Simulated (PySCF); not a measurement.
# Cl2: fields and orbitals, part 3 of 3

For Cl2, the scripts below see where an electron leaves and enters, pull one bond apart with RHF, UHF and CASSCF and measure its response to a uniform field.

PySCF 2.14.0; Gaussian basis, gas phase.

### Step 6. Response to an electric field (TPSSh/def2-svpd)

Contents of input.py:

```python
import numpy as np
from pyscf import gto, scf, dft
from pyscf.scf import atom_ks, atom_hf
from scipy.linalg import block_diag

def solve(mol, dm0=None, hcore=None):
    mf = (dft.UKS if mol.spin else dft.RKS)(mol, xc='tpssh')
    mf.grids.level = 3
    mf = mf.density_fit(auxbasis='def2-universal-jkfit')
    mf.conv_tol, mf.max_cycle = 1e-8, 80
    if hcore is not None:
        mf.get_hcore = lambda *args: hcore
    mf.kernel(dm0)
    if not mf.converged:
        mf = mf.newton().run(mf.mo_coeff, mf.mo_occ, max_cycle=30)
    assert mf.converged, 'SCF not converged'
    return mf

mol = gto.M(atom='''
Cl     1.00843     0.00000     0.00000
Cl    -1.00843     0.00000     0.00000
''', basis='def2-svpd', charge=0, spin=0, verbose=4)
field = np.array([-0.005, -0.0, -0.0])  # atomic units
mol.set_common_orig(mol.atom_charges() @ mol.atom_coords() / mol.atom_charges().sum())
mf = solve(mol)
out = dict(dm0=mf.make_rdm1(), d0=mf.dip_moment(unit='AU'), e0=mf.e_tot)
for name, sign in (('p', 1), ('m', -1)):
    h = mf.get_hcore() + sign * np.einsum('x,xij->ij', field, mol.intor('int1e_r'))
    mi = solve(mol, mf.make_rdm1(), h)
    out.update({'dm' + name: mi.make_rdm1(), 'd' + name: mi.dip_moment(unit='AU'), 'e' + name: mi.e_tot})
# spherically averaged free atoms, for the promolecule
atm = atom_ks.get_atm_nrks(mol, xc='tpssh')
pro = block_diag(*[(atm[a[0]][2] * atm[a[0]][3]) @ atm[a[0]][2].T for a in mol._atom])
np.savez('result.npz', pro=pro, **out)
```

Started as:

```
$ OMP_NUM_THREADS=1 python input.py
```

The program printed:

```text
[ENV] PYSCF_TMPDIR <dir>
[ENV] PYSCF_MAX_MEMORY 1375
[INPUT] verbose = 4
[INPUT] num. atoms = 2
[INPUT] num. electrons = 34
[INPUT] charge = 0
[INPUT] spin (= nelec alpha-beta = 2S) = 0
[INPUT] symmetry False subgroup None
[INPUT] Mole.unit = angstrom
[INPUT] Symbol           X                Y                Z      unit          X                Y                Z       unit  Magmom
[INPUT]  1 Cl     1.008430000000   0.000000000000   0.000000000000 AA    1.905656515795   0.000000000000   0.000000000000 Bohr   0.0
[INPUT]  2 Cl    -1.008430000000   0.000000000000   0.000000000000 AA   -1.905656515795   0.000000000000   0.000000000000 Bohr   0.0

nuclear repulsion = 75.8268863262101
number of shells = 22
number of NR pGTOs = 90
number of NR cGTOs = 54
basis = def2-svpd
ecp = {}

******** <class 'pyscf.df.df_jk.DFRKS'> ********
method = DFRKS
initial guess = minao
damping factor = 0
level_shift factor = 0
DIIS = <class 'pyscf.scf.diis.CDIIS'>
diis_start_cycle = 1
diis_space = 8
diis_damp = 0
SCF conv_tol = 1e-08
SCF conv_tol_grad = None
SCF max_cycles = 80
direct_scf = False
XC library pyscf.dft.libxc version 7.0.0
    S. Lehtola, C. Steigemann, M. J.T. Oliveira, and M. A.L. Marques.,  SoftwareX 7, 1–5 (2018)
XC functionals = tpssh
    V. N. Staroverov, G. E. Scuseria, J. Tao, and J. P. Perdew.,  J. Chem. Phys. 119, 12129 (2003)
radial grids:
    Treutler-Ahlrichs [JCP 102, 346 (1995); DOI:10.1063/1.469408] (M4) radial grids

becke partition: Becke, JCP 88, 2547 (1988); DOI:10.1063/1.454033
pruning grids: <function nwchem_prune at 0x74189b585ee0>
grids dens level: 3
symmetrized grids: False
atomic radii adjust function: <function treutler_atomic_radii_adjust at 0x74189b5863e0>
small_rho_cutoff = 0
Set gradient conv threshold to 0.0001
Initial guess from minao.
tot grids = 37760
******** <class 'pyscf.df.df.DF'> ********
auxbasis = def2-universal-jkfit
init E= -920.217690951633
  HOMO = -0.309505370899501  LUMO = -0.168955600631588  gap/eV = 3.82455
cycle= 1 E= -920.105179180465  delta_E= 0.113  |g|= 0.104  |ddm|= 1.59
  HOMO = -0.305710472133096  LUMO = -0.161638854239701  gap/eV = 3.92039
cycle= 2 E= -920.106539846743  delta_E= -0.00136  |g|= 0.0736  |ddm|= 0.141
  HOMO = -0.300339411394273  LUMO = -0.154049327316677  gap/eV = 3.98076
cycle= 3 E= -920.107944915976  delta_E= -0.00141  |g|= 0.0184  |ddm|= 0.0875
  HOMO = -0.30280136379401  LUMO = -0.15585509329195  gap/eV = 3.99861
cycle= 4 E= -920.108041258381  delta_E= -9.63e-05  |g|= 0.000957  |ddm|= 0.0184
  HOMO = -0.302555831356764  LUMO = -0.155598296761741  gap/eV = 3.99892
cycle= 5 E= -920.108041474781  delta_E= -2.16e-07  |g|= 0.000102  |ddm|= 0.00151
  HOMO = -0.302577873167693  LUMO = -0.155618963174826  gap/eV = 3.99896
cycle= 6 E= -920.108041477498  delta_E= -2.72e-09  |g|= 2.43e-06  |ddm|= 0.000151
  HOMO = -0.302578069069781  LUMO = -0.155619021629223  gap/eV = 3.99896
Extra cycle  E= -920.108041477498  delta_E= 2.27e-13  |g|= 2.36e-06  |ddm|= 5.33e-06
converged SCF energy = -920.108041477498
Dipole moment(X, Y, Z, A.U.):  0.00000,  0.00000, -0.00000

******** <class 'pyscf.df.df_jk.DFRKS'> ********
method = DFRKS
initial guess = minao
damping factor = 0
level_shift factor = 0
DIIS = <class 'pyscf.scf.diis.CDIIS'>
diis_start_cycle = 1
diis_space = 8
diis_damp = 0
SCF conv_tol = 1e-08
SCF conv_tol_grad = None
SCF max_cycles = 80
direct_scf = False
XC library pyscf.dft.libxc version 7.0.0
    S. Lehtola, C. Steigemann, M. J.T. Oliveira, and M. A.L. Marques.,  SoftwareX 7, 1–5 (2018)
XC functionals = tpssh
    V. N. Staroverov, G. E. Scuseria, J. Tao, and J. P. Perdew.,  J. Chem. Phys. 119, 12129 (2003)
radial grids:
    Treutler-Ahlrichs [JCP 102, 346 (1995); DOI:10.1063/1.469408] (M4) radial grids

becke partition: Becke, JCP 88, 2547 (1988); DOI:10.1063/1.454033
pruning grids: <function nwchem_prune at 0x74189b585ee0>
grids dens level: 3
symmetrized grids: False
atomic radii adjust function: <function treutler_atomic_radii_adjust at 0x74189b5863e0>
small_rho_cutoff = 0
Overwritten attributes  get_hcore  of <class 'pyscf.df.df_jk.DFRKS'>
Set gradient conv threshold to 0.0001
tot grids = 37760
******** <class 'pyscf.df.df.DF'> ********
auxbasis = def2-universal-jkfit
init E= -920.108041477497
  HOMO = -0.301774237952003  LUMO = -0.155640972417489  gap/eV = 3.97649
cycle= 1 E= -920.107809018389  delta_E= 0.000232  |g|= 0.046  |ddm|= 0.0966
  HOMO = -0.302464283588498  LUMO = -0.155941462197628  gap/eV = 3.98709
cycle= 2 E= -920.106147920051  delta_E= 0.00166  |g|= 0.086  |ddm|= 0.152
  HOMO = -0.302584864925739  LUMO = -0.155895806877708  gap/eV = 3.99161
cycle= 3 E= -920.108558362649  delta_E= -0.00241  |g|= 0.00337  |ddm|= 0.0965
  HOMO = -0.302552692686454  LUMO = -0.155857365024907  gap/eV = 3.99178
cycle= 4 E= -920.108561953589  delta_E= -3.59e-06  |g|= 0.000369  |ddm|= 0.0038
  HOMO = -0.302553157377429  LUMO = -0.155857979220532  gap/eV = 3.99178
cycle= 5 E= -920.108561997327  delta_E= -4.37e-08  |g|= 1.85e-05  |ddm|= 0.000443
  HOMO = -0.30254985231551  LUMO = -0.155853681076648  gap/eV = 3.99181
cycle= 6 E= -920.10856199742  delta_E= -9.3e-11  |g|= 8.93e-06  |ddm|= 2.99e-05
  HOMO = -0.302552355832086  LUMO = -0.155856291050939  gap/eV = 3.99180
Extra cycle  E= -920.108561997416  delta_E= 3.41e-12  |g|= 9.59e-06  |ddm|= 1.86e-05
converged SCF energy = -920.108561997416
Dipole moment(X, Y, Z, A.U.): -0.20823, -0.00000,  0.00000

******** <class 'pyscf.df.df_jk.DFRKS'> ********
method = DFRKS
initial guess = minao
damping factor = 0
level_shift factor = 0
DIIS = <class 'pyscf.scf.diis.CDIIS'>
diis_start_cycle = 1
diis_space = 8
diis_damp = 0
SCF conv_tol = 1e-08
SCF conv_tol_grad = None
SCF max_cycles = 80
direct_scf = False
XC library pyscf.dft.libxc version 7.0.0
    S. Lehtola, C. Steigemann, M. J.T. Oliveira, and M. A.L. Marques.,  SoftwareX 7, 1–5 (2018)
XC functionals = tpssh
    V. N. Staroverov, G. E. Scuseria, J. Tao, and J. P. Perdew.,  J. Chem. Phys. 119, 12129 (2003)
radial grids:
    Treutler-Ahlrichs [JCP 102, 346 (1995); DOI:10.1063/1.469408] (M4) radial grids

becke partition: Becke, JCP 88, 2547 (1988); DOI:10.1063/1.454033
pruning grids: <function nwchem_prune at 0x74189b585ee0>
grids dens level: 3
symmetrized grids: False
atomic radii adjust function: <function treutler_atomic_radii_adjust at 0x74189b5863e0>
small_rho_cutoff = 0
Set gradient conv threshold to 0.0001
tot grids = 37760
******** <class 'pyscf.df.df.DF'> ********
auxbasis = def2-universal-jkfit
init E= -920.108041477498
  HOMO = -0.301774237952046  LUMO = -0.155640972417497  gap/eV = 3.97649
cycle= 1 E= -920.107809018391  delta_E= 0.000232  |g|= 0.046  |ddm|= 0.0966
  HOMO = -0.302464283588552  LUMO = -0.155941462197631  gap/eV = 3.98709
cycle= 2 E= -920.106147920049  delta_E= 0.00166  |g|= 0.086  |ddm|= 0.152
  HOMO = -0.30258486492576  LUMO = -0.155895806877708  gap/eV = 3.99161
cycle= 3 E= -920.108558362651  delta_E= -0.00241  |g|= 0.00337  |ddm|= 0.0965
  HOMO = -0.302552692686447  LUMO = -0.155857365024903  gap/eV = 3.99178
cycle= 4 E= -920.108561953588  delta_E= -3.59e-06  |g|= 0.000369  |ddm|= 0.0038
  HOMO = -0.302553157377426  LUMO = -0.155857979220533  gap/eV = 3.99178
cycle= 5 E= -920.108561997329  delta_E= -4.37e-08  |g|= 1.85e-05  |ddm|= 0.000443
  HOMO = -0.302549852315491  LUMO = -0.155853681076621  gap/eV = 3.99181
cycle= 6 E= -920.10856199742  delta_E= -9.14e-11  |g|= 8.93e-06  |ddm|= 2.99e-05
  HOMO = -0.302552355832092  LUMO = -0.155856291050954  gap/eV = 3.99180
Extra cycle  E= -920.108561997418  delta_E= 2.5e-12  |g|= 9.59e-06  |ddm|= 1.86e-05
converged SCF energy = -920.108561997418
Dipole moment(X, Y, Z, A.U.):  0.20823,  0.00000, -0.00000
Spherically averaged atomic KS for {'Cl'}

******** <class 'pyscf.scf.atom_ks.AtomSphAverageRKS'> ********
method = AtomSphAverageRKS
initial guess = vsap
damping factor = 0
level_shift factor = 0
diis_start_cycle = 1
diis_space = 12
SCF conv_tol = 1e-09
SCF conv_tol_grad = None
SCF max_cycles = 50
direct_scf = True
direct_scf_tol = 1e-13
XC library pyscf.dft.libxc version 7.0.0
    S. Lehtola, C. Steigemann, M. J.T. Oliveira, and M. A.L. Marques.,  SoftwareX 7, 1–5 (2018)
XC functionals = tpssh
    V. N. Staroverov, G. E. Scuseria, J. Tao, and J. P. Perdew.,  J. Chem. Phys. 119, 12129 (2003)
radial grids:
    Treutler-Ahlrichs [JCP 102, 346 (1995); DOI:10.1063/1.469408] (M4) radial grids

becke partition: Becke, JCP 88, 2547 (1988); DOI:10.1063/1.454033
pruning grids: <function nwchem_prune at 0x74189b585ee0>
grids dens level: 3
symmetrized grids: False
atomic radii adjust function: <function treutler_atomic_radii_adjust at 0x74189b5863e0>
User specified grid scheme (100, 434)
small_rho_cutoff = 0
Set gradient conv threshold to 3.16228e-05
tot grids = 23744
init E= -384.149246489033
cycle= 1 E= -384.151974643792  delta_E= -0.00273  |g|=    0  |ddm|= 0.18
cycle= 2 E= -384.15237794165  delta_E= -0.000403  |g|=    0  |ddm|= 0.121
cycle= 3 E= -384.152751706539  delta_E= -0.000374  |g|=    0  |ddm|= 0.0591
cycle= 4 E= -384.152761008512  delta_E= -9.3e-06  |g|=    0  |ddm|= 0.0179
cycle= 5 E= -384.152769606965  delta_E= -8.6e-06  |g|=    0  |ddm|= 0.00896
cycle= 6 E= -384.152769815189  delta_E= -2.08e-07  |g|=    0  |ddm|= 0.00268
cycle= 7 E= -384.152770007275  delta_E= -1.92e-07  |g|=    0  |ddm|= 0.00134
cycle= 8 E= -384.152770011929  delta_E= -4.65e-09  |g|=    0  |ddm|= 0.000401
cycle= 9 E= -384.152770016223  delta_E= -4.29e-09  |g|=    0  |ddm|= 0.0002
cycle= 10 E= -384.152770016327  delta_E= -1.04e-10  |g|=    0  |ddm|= 5.99e-05
Extra cycle  E= -384.152770016377  delta_E= -5.08e-11  |g|=    0  |ddm|= 4.2e-05
Atomic HF for atom  Cl  converged. SCF energy = -384.152770016377
```

Run time: 7.1 s. Hardware: 1 thread of Intel Xeon Platinum 8488C (Sapphire Rapids), shared host; peak memory 0.22 GiB.

### Step 7. What the saved matrices give

Change of the density in a field of 0.26 V/Å.

The induced dipole is 0.53 D (along the field); α along this axis, from the fields in both directions, is 42 bohr³ (6.2 Å³).

Electrons gather most on Cl1 (Hirshfeld charge changes by −0.029 e) and leave Cl2 most (+0.029 e); 0.043 electrons are displaced in all.

### Step 8. Results

The summary covers parts 1 to 3.

```
                                              quantity           value
             vertical electron affinity (PBE0/6-31+g*)         1.18 eV
cost of the stretch to 5.7 Å, CASSCF and RHF (cc-pvdz)  1.3 and 6.6 eV
      polarisability along the field (TPSSh/def2-svpd)      41.6 bohr³
```

What this shows: RHF rises too steeply at long distance, since it keeps both electrons in one orbital and so mixes in ionic fragments. All values hold at the given geometry, in the gas phase.
